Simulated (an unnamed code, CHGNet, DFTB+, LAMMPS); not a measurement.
## Diamond-structure Si, vacancy formation energy

Reference value: 3.6 eV (measured, no zero-point or thermal correction, monovacancy; as tabulated in Garrity and Choudhary (2023), arXiv:2112.11585).

Task: What do EDIP Si.edip, spline MEAM Si_1.meam.spline, DFTB cp2k-nonscc-sid, CHGNet-r²SCAN, r²SCAN, HSE06 give, and how far is each from the reference?

Result: 
```
level (code)                           value (eV)  difference (eV)
-------------------------------------  ----------  ---------------
EDIP Si.edip (LAMMPS)                        3.23            -0.37
spline MEAM Si_1.meam.spline (LAMMPS)        3.83            +0.23
DFTB cp2k-nonscc-sid (DFTB+)                 3.85            +0.25
CHGNet-r²SCAN (CHGNet)                       1.34            -2.26
r²SCAN (unnamed code)                              4.33            +0.73
HSE06 (unnamed code)                               4.72            +1.12
```

CHGNet-r²SCAN (-2.26 eV) misses by most. The other levels can be fitted to such values or carry a doubt, so they are not ranked.

Sites in the supercell: EDIP Si.edip 216, spline MEAM Si_1.meam.spline 216, DFTB cp2k-nonscc-sid 64, CHGNet-r²SCAN 64, r²SCAN 216, HSE06 216. DFTB cp2k-nonscc-sid: this tight-binding set is not self-consistent in the charges, and convergence with cell size is not shown for its 64-site cell, so its closeness to the reference may be partly chance. r²SCAN, HSE06: the relaxed vacancy keeps its full tetrahedral symmetry, without the Jahn–Teller distortion that would lower its energy, and the cell size is not converged, so part of their difference from the reference is not the functional's. HSE06: the k mesh is coarse. Each level is taken at its own relaxed cell. The unnamed code's density-functional and Hartree–Fock values are scalar-relativistic unless marked +SOC, with PAW data made under PBE.

Empirical potentials (EDIP Si.edip, spline MEAM Si_1.meam.spline) are fitted to chosen data, which need not cover the solid at hand: agreement can be built in, and what lay outside the fit can be far off. Machine-learned potentials (CHGNet-r²SCAN) are trained on DFT data, which may include these solids.

Differences are worked out from the printed values.

The unnamed code is a program for electronic structure.
